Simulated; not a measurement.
# Al₂H (doublet): B2PLYP, RPA-PBE over a scan of the distance Al1–H3, cc-pVDZ

How well do these functionals follow the top wave-function level for Al₂H (doublet) over a scan of the distance Al1–H3?

Method: cc-pVDZ, all electrons in the functionals, frozen cores in the correlation of double hybrids and RPA; program: unnamed code, Gaussian basis.

The runs, in order: B2PLYP, RPA-PBE, at 1.311 Å; 1.478 Å; 1.619 Å; 1.737 Å; 1.995 Å; 2.271 Å; 2.548 Å; 2.950 Å; 3.588 Å; 4.328 Å; 5.455 Å.

15 further runs of the same task are left out: 13 that didn't finish, 2 set aside as unsound or not needed.

## 1. The system

The geometry derives from a PBE0/def2-TZVP stationary point (not a proven minimum). One bond is set to the value named and the two fragments are kept rigid.

3 atoms, charge 0, spin multiplicity 2.

Atoms are counted from 1 here; the program's logs count them from 0.

Bond lengths: Al1–Al2 2.677 Å, Al1–H3 1.619 Å. Angles: Al2–Al1–H3 180.0°.

No dispersion term is added.

The geometry shown and the zero of energy belong to the point 1.619 Å. The yardstick, UCCSDT(Q), and other wave-function levels (R restricted, U unrestricted, valence and pair active spaces) come from earlier runs.

## 2. B2PLYP, 1.311 Å

File in.yaml:

```yaml
crystal:
  periodic: [false, false, false]
  atoms:
    - {symbol: Al, position_ang: [0.000000, 0.000000, 0.455313]}
    - {symbol: Al, position_ang: [0.000000, 0.000000, -2.221625]}
    - {symbol: H, position_ang: [0.000000, 0.000000, 1.766313]}
basis:
  gaussian: {orbitals: cc-pVDZ}
magnetization: {spin_polarized: true, initial_magnetization: 1}
hamiltonian: {xc: {name: B2PLYP}}
correlation: {electrons: outside_noble_gas}
```

Launch:

```sh
$ dft run in.yaml --threads 1 --pin off --events-out ev --progress --plain --max-ram 2393MiB
```

The log of the run:

```text
Functional definition: B2PLYP
  name "B2PLYP"
  cite "Grimme, J. Chem. Phys. 124, 034108 (2006) doi:10.1063/1.2148954"
  cite "Becke, Phys. Rev. A 38, 3098 (1988) doi:10.1103/PhysRevA.38.3098"
  cite "Lee, Yang & Parr, Phys. Rev. B 37, 785 (1988) doi:10.1103/PhysRevB.37.785"
  parameter a = 0.53
  parameter c = 0.27
  exchange = (1 - a)*b88_x + a*exact_x
  correlation = (1 - c)*lyp_c + c*(mp2_os + mp2_ss)
406 factors; integrals over basis functions are off by at most 1.3e-3 eV
mean field evaluation 1: about -13198.9257 eV, gradient 5.4e0 eV
mean field evaluation 2: about -13198.9265 eV, gradient 5.4e0 eV
mean field evaluation 4: about -13199.2751 eV, gradient 6.6e-1 eV
mean field evaluation 8: about -13199.2851 eV, gradient 3.7e-2 eV
mean field evaluation 16: about -13199.2852 eV, gradient 2.2e-5 eV
mean field evaluation 32: about -13199.2671 eV, gradient 1.8e-1 eV
mean field -13199.28523495 eV, -485.0647855876 hartree, gradient 1.1e-6 eV, S^2 0.758873; 4 other end points of the search recorded, 0 dependent functions left out
10 core orbitals not correlated: weight in the atoms' cores, before any rotation towards them, 1.000 or more for the frozen orbitals, at most 0.000 for the correlated occupied ones
reference -13199.28536410 eV, -485.0647903336 hartree; 4, 3 occupied and 27, 28 virtual orbitals, 406 factors
second order -3.39269094 eV of doubles, -0.00000000 eV of singles
Total energy: -13200.20139065 eV, -485.0984536885 hartree
```

It took 1.6 s on 1 thread of Intel Xeon Platinum 8488C, shared host.

From the report: ⟨S²⟩ of the determinant 0.759 (pure doublet: 0.75).

## 3. B2PLYP, 1.478 Å

File in.yaml:

```yaml
crystal:
  periodic: [false, false, false]
  atoms:
    - {symbol: Al, position_ang: [0.000000, 0.000000, 0.399646]}
    - {symbol: Al, position_ang: [0.000000, 0.000000, -2.277292]}
    - {symbol: H, position_ang: [0.000000, 0.000000, 1.877646]}
basis:
  gaussian: {orbitals: cc-pVDZ}
magnetization: {spin_polarized: true, initial_magnetization: 1}
hamiltonian: {xc: {name: B2PLYP}}
correlation: {electrons: outside_noble_gas}
```

Same command.

The log of the run (excerpt; [...] marks lines left out):

```text
Functional definition: B2PLYP
  name "B2PLYP"
  cite "Grimme, J. Chem. Phys. 124, 034108 (2006) doi:10.1063/1.2148954"
  cite "Becke, Phys. Rev. A 38, 3098 (1988) doi:10.1103/PhysRevA.38.3098"
  cite "Lee, Yang & Parr, Phys. Rev. B 37, 785 (1988) doi:10.1103/PhysRevB.37.785"
[...]
406 factors; integrals over basis functions are off by at most 1.2e-3 eV
[...]
mean field -13199.98549720 eV, -485.0905197507 hartree, gradient 6.9e-6 eV, S^2 0.758735; 2 other end points of the search recorded, 0 dependent functions left out
10 core orbitals not correlated: weight in the atoms' cores, before any rotation towards them, 1.000 or more for the frozen orbitals, at most 0.000 for the correlated occupied ones
reference -13199.98562767 eV, -485.0905245454 hartree; 4, 3 occupied and 27, 28 virtual orbitals, 406 factors
second order -3.40777927 eV of doubles, -0.00000000 eV of singles
Total energy: -13200.90572808 eV, -485.1243376115 hartree
```

Wall time 1.2 s (1 thread of Intel Xeon Platinum 8488C, shared host).

From the report: ⟨S²⟩ of the determinant 0.759 (pure doublet: 0.75).

## 4. B2PLYP, 1.619 Å

File in.yaml:

```yaml
crystal:
  periodic: [false, false, false]
  atoms:
    - {symbol: Al, position_ang: [0.000000, 0.000000, 0.352569]}
    - {symbol: Al, position_ang: [0.000000, 0.000000, -2.324369]}
    - {symbol: H, position_ang: [0.000000, 0.000000, 1.971799]}
basis:
  gaussian: {orbitals: cc-pVDZ}
magnetization: {spin_polarized: true, initial_magnetization: 1}
hamiltonian: {xc: {name: B2PLYP}}
correlation: {electrons: outside_noble_gas}
```

The command is unchanged.

The log of the run (excerpt; [...] marks lines left out):

```text
Functional definition: B2PLYP
  name "B2PLYP"
  cite "Grimme, J. Chem. Phys. 124, 034108 (2006) doi:10.1063/1.2148954"
  cite "Becke, Phys. Rev. A 38, 3098 (1988) doi:10.1103/PhysRevA.38.3098"
  cite "Lee, Yang & Parr, Phys. Rev. B 37, 785 (1988) doi:10.1103/PhysRevB.37.785"
[...]
406 factors; integrals over basis functions are off by at most 1.0e-3 eV
[...]
mean field -13200.11944363 eV, -485.0954421911 hartree, gradient 2.4e-6 eV, S^2 0.758618; 2 other end points of the search recorded, 0 dependent functions left out
10 core orbitals not correlated: weight in the atoms' cores, before any rotation towards them, 1.000 or more for the frozen orbitals, at most 0.000 for the correlated occupied ones
reference -13200.11957429 eV, -485.0954469928 hartree; 4, 3 occupied and 27, 28 virtual orbitals, 406 factors
second order -3.43244675 eV of doubles, -0.00000000 eV of singles
Total energy: -13201.04633491 eV, -485.1295048175 hartree
```

It took 1.1 s on 1 thread of Intel Xeon Platinum 8488C, shared host.

From the report: ⟨S²⟩ of the determinant 0.759 (pure doublet: 0.75).

## 5. B2PLYP, 1.737 Å

File in.yaml:

```yaml
crystal:
  periodic: [false, false, false]
  atoms:
    - {symbol: Al, position_ang: [0.000000, 0.000000, 0.313313]}
    - {symbol: Al, position_ang: [0.000000, 0.000000, -2.363625]}
    - {symbol: H, position_ang: [0.000000, 0.000000, 2.050313]}
basis:
  gaussian: {orbitals: cc-pVDZ}
magnetization: {spin_polarized: true, initial_magnetization: 1}
hamiltonian: {xc: {name: B2PLYP}}
correlation: {electrons: outside_noble_gas}
```

Launched as before.

The log of the run (excerpt; [...] marks lines left out):

```text
Functional definition: B2PLYP
  name "B2PLYP"
  cite "Grimme, J. Chem. Phys. 124, 034108 (2006) doi:10.1063/1.2148954"
  cite "Becke, Phys. Rev. A 38, 3098 (1988) doi:10.1103/PhysRevA.38.3098"
  cite "Lee, Yang & Parr, Phys. Rev. B 37, 785 (1988) doi:10.1103/PhysRevB.37.785"
[...]
406 factors; integrals over basis functions are off by at most 9.3e-4 eV
[...]
mean field -13200.04668270 eV, -485.0927682763 hartree, gradient 3.8e-6 eV, S^2 0.758506; 2 other end points of the search recorded, 0 dependent functions left out
10 core orbitals not correlated: weight in the atoms' cores, before any rotation towards them, 1.000 or more for the frozen orbitals, at most 0.000 for the correlated occupied ones
reference -13200.04681421 eV, -485.0927731093 hartree; 4, 3 occupied and 27, 28 virtual orbitals, 406 factors
second order -3.46051000 eV of doubles, -0.00000000 eV of singles
Total energy: -13200.98115191 eV, -485.1271093865 hartree
```

Wall time 1.4 s (1 thread of Intel Xeon Platinum 8488C, shared host).

From the report: ⟨S²⟩ of the determinant 0.759 (pure doublet: 0.75).

From 1.619 Å: +6.3 kJ/mol.

## 6. B2PLYP, 1.995 Å

File in.yaml:

```yaml
crystal:
  periodic: [false, false, false]
  atoms:
    - {symbol: Al, position_ang: [0.000000, 0.000000, 0.227313]}
    - {symbol: Al, position_ang: [0.000000, 0.000000, -2.449625]}
    - {symbol: H, position_ang: [0.000000, 0.000000, 2.222313]}
basis:
  gaussian: {orbitals: cc-pVDZ}
magnetization: {spin_polarized: true, initial_magnetization: 1}
hamiltonian: {xc: {name: B2PLYP}}
correlation: {electrons: outside_noble_gas}
```

Launched as before.

The log of the run (excerpt; [...] marks lines left out):

```text
Functional definition: B2PLYP
  name "B2PLYP"
  cite "Grimme, J. Chem. Phys. 124, 034108 (2006) doi:10.1063/1.2148954"
  cite "Becke, Phys. Rev. A 38, 3098 (1988) doi:10.1103/PhysRevA.38.3098"
  cite "Lee, Yang & Parr, Phys. Rev. B 37, 785 (1988) doi:10.1103/PhysRevB.37.785"
[...]
406 factors; integrals over basis functions are off by at most 1.2e-3 eV
[...]
mean field -13199.59230459 eV, -485.0760701888 hartree, gradient 2.4e-6 eV, S^2 0.758200; 6 other end points of the search recorded, 0 dependent functions left out
10 core orbitals not correlated: weight in the atoms' cores, before any rotation towards them, 1.000 or more for the frozen orbitals, at most 0.000 for the correlated occupied ones
reference -13199.59243630 eV, -485.0760750290 hartree; 4, 3 occupied and 27, 28 virtual orbitals, 406 factors
second order -3.54245909 eV of doubles, -0.00000000 eV of singles
Total energy: -13200.54890025 eV, -485.1112244309 hartree
```

Wall time 1.5 s (1 thread of Intel Xeon Platinum 8488C, shared host).

From the report: ⟨S²⟩ of the determinant 0.758 (pure doublet: 0.75).

From 1.619 Å: +48.0 kJ/mol.

## 7. B2PLYP, 2.271 Å

File in.yaml:

```yaml
crystal:
  periodic: [false, false, false]
  atoms:
    - {symbol: Al, position_ang: [0.000000, 0.000000, 0.135313]}
    - {symbol: Al, position_ang: [0.000000, 0.000000, -2.541625]}
    - {symbol: H, position_ang: [0.000000, 0.000000, 2.406313]}
basis:
  gaussian: {orbitals: cc-pVDZ}
magnetization: {spin_polarized: true, initial_magnetization: 1}
hamiltonian: {xc: {name: B2PLYP}}
correlation: {electrons: outside_noble_gas}
```

Launched as before.

The log of the run (excerpt; [...] marks lines left out):

```text
Functional definition: B2PLYP
  name "B2PLYP"
  cite "Grimme, J. Chem. Phys. 124, 034108 (2006) doi:10.1063/1.2148954"
  cite "Becke, Phys. Rev. A 38, 3098 (1988) doi:10.1103/PhysRevA.38.3098"
  cite "Lee, Yang & Parr, Phys. Rev. B 37, 785 (1988) doi:10.1103/PhysRevB.37.785"
[...]
406 factors; integrals over basis functions are off by at most 1.1e-3 eV
[...]
mean field -13198.94950848 eV, -485.0524478672 hartree, gradient 8.7e-6 eV, S^2 0.757786; 6 other end points of the search recorded, 0 dependent functions left out
10 core orbitals not correlated: weight in the atoms' cores, before any rotation towards them, 1.000 or more for the frozen orbitals, at most 0.000 for the correlated occupied ones
reference -13198.94964106 eV, -485.0524527396 hartree; 4, 3 occupied and 27, 28 virtual orbitals, 406 factors
second order -3.65921308 eV of doubles, -0.00000000 eV of singles
Total energy: -13199.93762859 eV, -485.0887606117 hartree
```

Wall time 1.9 s (1 thread of Intel Xeon Platinum 8488C, shared host).

From the report: ⟨S²⟩ of the determinant 0.758 (pure doublet: 0.75).

From 1.619 Å: +107.0 kJ/mol.

## 8. B2PLYP, 2.548 Å

File in.yaml:

```yaml
crystal:
  periodic: [false, false, false]
  atoms:
    - {symbol: Al, position_ang: [0.000000, 0.000000, 0.042979]}
    - {symbol: Al, position_ang: [0.000000, 0.000000, -2.633959]}
    - {symbol: H, position_ang: [0.000000, 0.000000, 2.590979]}
basis:
  gaussian: {orbitals: cc-pVDZ}
magnetization: {spin_polarized: true, initial_magnetization: 1}
hamiltonian: {xc: {name: B2PLYP}}
correlation: {electrons: outside_noble_gas}
```

Launched as before.

The log of the run (excerpt; [...] marks lines left out):

```text
Functional definition: B2PLYP
  name "B2PLYP"
  cite "Grimme, J. Chem. Phys. 124, 034108 (2006) doi:10.1063/1.2148954"
  cite "Becke, Phys. Rev. A 38, 3098 (1988) doi:10.1103/PhysRevA.38.3098"
  cite "Lee, Yang & Parr, Phys. Rev. B 37, 785 (1988) doi:10.1103/PhysRevB.37.785"
[...]
406 factors; integrals over basis functions are off by at most 9.4e-4 eV
[...]
mean field -13198.37446753 eV, -485.0313155021 hartree, gradient 3.5e-6 eV, S^2 1.090107; 8 other end points of the search recorded, 0 dependent functions left out
10 core orbitals not correlated: weight in the atoms' cores, before any rotation towards them, 1.000 or more for the frozen orbitals, at most 0.000 for the correlated occupied ones
reference -13198.37460307 eV, -485.0313204833 hartree; 4, 3 occupied and 27, 28 virtual orbitals, 406 factors
second order -3.41774446 eV of doubles, -0.00000000 eV of singles
Total energy: -13199.29739408 eV, -485.0652324272 hartree
```

Run time: 2.4 s. Hardware: 1 thread of Intel Xeon Platinum 8488C, shared host.

From the report: ⟨S²⟩ of the determinant 1.090 (pure doublet: 0.75).

From 1.619 Å: +168.7 kJ/mol.

## 9. B2PLYP, 2.950 Å

File in.yaml:

```yaml
crystal:
  periodic: [false, false, false]
  atoms:
    - {symbol: Al, position_ang: [0.000000, 0.000000, -0.091021]}
    - {symbol: Al, position_ang: [0.000000, 0.000000, -2.767959]}
    - {symbol: H, position_ang: [0.000000, 0.000000, 2.858979]}
basis:
  gaussian: {orbitals: cc-pVDZ}
magnetization: {spin_polarized: true, initial_magnetization: 1}
hamiltonian: {xc: {name: B2PLYP}}
correlation: {electrons: outside_noble_gas}
```

The command is unchanged.

The log of the run (excerpt; [...] marks lines left out):

```text
Functional definition: B2PLYP
  name "B2PLYP"
  cite "Grimme, J. Chem. Phys. 124, 034108 (2006) doi:10.1063/1.2148954"
  cite "Becke, Phys. Rev. A 38, 3098 (1988) doi:10.1103/PhysRevA.38.3098"
  cite "Lee, Yang & Parr, Phys. Rev. B 37, 785 (1988) doi:10.1103/PhysRevB.37.785"
[...]
406 factors; integrals over basis functions are off by at most 7.8e-4 eV
[...]
mean field -13197.95068742 eV, -485.0157418706 hartree, gradient 7.2e-6 eV, S^2 1.487693; 16 other end points of the search recorded, 0 dependent functions left out
10 core orbitals not correlated: weight in the atoms' cores, before any rotation towards them, 1.000 or more for the frozen orbitals, at most 0.000 for the correlated occupied ones
reference -13197.95082674 eV, -485.0157469904 hartree; 4, 3 occupied and 27, 28 virtual orbitals, 406 factors
second order -3.07548728 eV of doubles, -0.00000000 eV of singles
Total energy: -13198.78120831 eV, -485.0462629501 hartree
```

Run time: 6 s. Hardware: 1 thread of Intel Xeon Platinum 8488C, shared host.

From the report: ⟨S²⟩ of the determinant 1.488 (pure doublet: 0.75). The determinant is far from a pure spin state, so its energy mixes those of several spin states (harmless only where they are near-degenerate, as at dissociation).

From 1.619 Å: +218.6 kJ/mol.

## 10. B2PLYP, 3.588 Å

File in.yaml:

```yaml
crystal:
  periodic: [false, false, false]
  atoms:
    - {symbol: Al, position_ang: [0.000000, 0.000000, -0.303687]}
    - {symbol: Al, position_ang: [0.000000, 0.000000, -2.980625]}
    - {symbol: H, position_ang: [0.000000, 0.000000, 3.284313]}
basis:
  gaussian: {orbitals: cc-pVDZ}
magnetization: {spin_polarized: true, initial_magnetization: 1}
hamiltonian: {xc: {name: B2PLYP}}
correlation: {electrons: outside_noble_gas}
```

Same command.

The log of the run (excerpt; [...] marks lines left out):

```text
Functional definition: B2PLYP
  name "B2PLYP"
  cite "Grimme, J. Chem. Phys. 124, 034108 (2006) doi:10.1063/1.2148954"
  cite "Becke, Phys. Rev. A 38, 3098 (1988) doi:10.1103/PhysRevA.38.3098"
  cite "Lee, Yang & Parr, Phys. Rev. B 37, 785 (1988) doi:10.1103/PhysRevB.37.785"
[...]
406 factors; integrals over basis functions are off by at most 6.9e-4 eV
[...]
mean field -13197.71815870 eV, -485.0071965976 hartree, gradient 1.2e-6 eV, S^2 1.699917; 17 other end points of the search recorded, 0 dependent functions left out
10 core orbitals not correlated: weight in the atoms' cores, before any rotation towards them, 1.000 or more for the frozen orbitals, at most 0.000 for the correlated occupied ones
reference -13197.71830659 eV, -485.0072020323 hartree; 4, 3 occupied and 27, 28 virtual orbitals, 406 factors
second order -2.91550534 eV of doubles, -0.00000000 eV of singles
Total energy: -13198.50549303 eV, -485.0361306004 hartree
```

Wall time 8 s (1 thread of Intel Xeon Platinum 8488C, shared host).

From the report: ⟨S²⟩ of the determinant 1.700 (pure doublet: 0.75). The determinant is far from a pure spin state, so its energy mixes those of several spin states (harmless only where they are near-degenerate, as at dissociation).

From 1.619 Å: +245.2 kJ/mol.

## 11. B2PLYP, 4.328 Å

File in.yaml:

```yaml
crystal:
  periodic: [false, false, false]
  atoms:
    - {symbol: Al, position_ang: [0.000000, 0.000000, -0.550354]}
    - {symbol: Al, position_ang: [0.000000, 0.000000, -3.227292]}
    - {symbol: H, position_ang: [0.000000, 0.000000, 3.777646]}
basis:
  gaussian: {orbitals: cc-pVDZ}
magnetization: {spin_polarized: true, initial_magnetization: 1}
hamiltonian: {xc: {name: B2PLYP}}
correlation: {electrons: outside_noble_gas}
```

Launched as before.

The log of the run (excerpt; [...] marks lines left out):

```text
Functional definition: B2PLYP
  name "B2PLYP"
  cite "Grimme, J. Chem. Phys. 124, 034108 (2006) doi:10.1063/1.2148954"
  cite "Becke, Phys. Rev. A 38, 3098 (1988) doi:10.1103/PhysRevA.38.3098"
  cite "Lee, Yang & Parr, Phys. Rev. B 37, 785 (1988) doi:10.1103/PhysRevB.37.785"
[...]
407 factors; integrals over basis functions are off by at most 6.9e-4 eV
[...]
mean field -13197.65557750 eV, -485.0048967807 hartree, gradient 1.6e-6 eV, S^2 1.753244; 26 other end points of the search recorded, 0 dependent functions left out
10 core orbitals not correlated: weight in the atoms' cores, before any rotation towards them, 1.000 or more for the frozen orbitals, at most 0.000 for the correlated occupied ones
reference -13197.65573031 eV, -485.0049023964 hartree; 4, 3 occupied and 27, 28 virtual orbitals, 407 factors
second order -2.87714159 eV of doubles, -0.00000000 eV of singles
Total energy: -13198.43255854 eV, -485.0334503073 hartree
```

Run time: 14 s. Hardware: 1 thread of Intel Xeon Platinum 8488C, shared host.

From the report: ⟨S²⟩ of the determinant 1.753 (pure doublet: 0.75). The determinant is far from a pure spin state, so its energy mixes those of several spin states (harmless only where they are near-degenerate, as at dissociation).

From 1.619 Å: +252.2 kJ/mol.

## 12. B2PLYP, 5.455 Å

File in.yaml:

```yaml
crystal:
  periodic: [false, false, false]
  atoms:
    - {symbol: Al, position_ang: [0.000000, 0.000000, -0.926021]}
    - {symbol: Al, position_ang: [0.000000, 0.000000, -3.602959]}
    - {symbol: H, position_ang: [0.000000, 0.000000, 4.528979]}
basis:
  gaussian: {orbitals: cc-pVDZ}
magnetization: {spin_polarized: true, initial_magnetization: 1}
hamiltonian: {xc: {name: B2PLYP}}
correlation: {electrons: outside_noble_gas}
```

Same command.

The log of the run (excerpt; [...] marks lines left out):

```text
Functional definition: B2PLYP
  name "B2PLYP"
  cite "Grimme, J. Chem. Phys. 124, 034108 (2006) doi:10.1063/1.2148954"
  cite "Becke, Phys. Rev. A 38, 3098 (1988) doi:10.1103/PhysRevA.38.3098"
  cite "Lee, Yang & Parr, Phys. Rev. B 37, 785 (1988) doi:10.1103/PhysRevB.37.785"
[...]
406 factors; integrals over basis functions are off by at most 7.1e-4 eV
[...]
mean field -13197.64018555 eV, -485.0043311373 hartree, gradient 4.0e-6 eV, S^2 1.763092; 17 other end points of the search recorded, 0 dependent functions left out
10 core orbitals not correlated: weight in the atoms' cores, before any rotation towards them, 1.000 or more for the frozen orbitals, at most 0.000 for the correlated occupied ones
reference -13197.64035447 eV, -485.0043373448 hartree; 4, 3 occupied and 27, 28 virtual orbitals, 406 factors
second order -2.86985127 eV of doubles, -0.00000000 eV of singles
Total energy: -13198.41521431 eV, -485.0328129188 hartree
```

Run time: 7.5 s. Hardware: 1 thread of Intel Xeon Platinum 8488C, shared host.

From the report: ⟨S²⟩ of the determinant 1.763 (pure doublet: 0.75). The determinant is far from a pure spin state, so its energy mixes those of several spin states (harmless only where they are near-degenerate, as at dissociation).

From 1.619 Å: +253.9 kJ/mol.

## 13. RPA-PBE, 1.311 Å

File in.yaml:

```yaml
crystal:
  periodic: [false, false, false]
  atoms:
    - {symbol: Al, position_ang: [0.000000, 0.000000, 0.455313]}
    - {symbol: Al, position_ang: [0.000000, 0.000000, -2.221625]}
    - {symbol: H, position_ang: [0.000000, 0.000000, 1.766313]}
basis:
  gaussian: {orbitals: cc-pVDZ}
magnetization: {spin_polarized: true, initial_magnetization: 1}
hamiltonian: {xc: {name: PBE}}
correlation: {method: rpa, electrons: outside_noble_gas}
```

Launched as before.

The log of the run (excerpt; [...] marks lines left out):

```text
Functional definition: PBE
  name "PBE"
  cite "Perdew, Burke & Ernzerhof, Phys. Rev. Lett. 77, 3865 (1996) doi:10.1103/PhysRevLett.77.3865"
  parent pbe
[...]
406 factors; integrals over basis functions are off by at most 1.3e-3 eV
[...]
mean field -13199.26721774 eV, -485.0641234672 hartree, gradient 4.3e-6 eV, S^2 0.756445; 14 other end points of the search recorded, 0 dependent functions left out
10 core orbitals not correlated: weight in the atoms' cores, before any rotation towards them, 1.000 or more for the frozen orbitals, at most 0.000 for the correlated occupied ones
reference -13178.49399868 eV, -484.3007217474 hartree; 4, 3 occupied and 27, 28 virtual orbitals, 406 factors
Total energy: -13184.64821240 eV, -484.5268849302 hartree
```

Wall time 6.5 s (1 thread of Intel Xeon Platinum 8488C, shared host).

From the report: ⟨S²⟩ of the determinant 0.756 (pure doublet: 0.75).

(Part 1 of 2 ends here.)
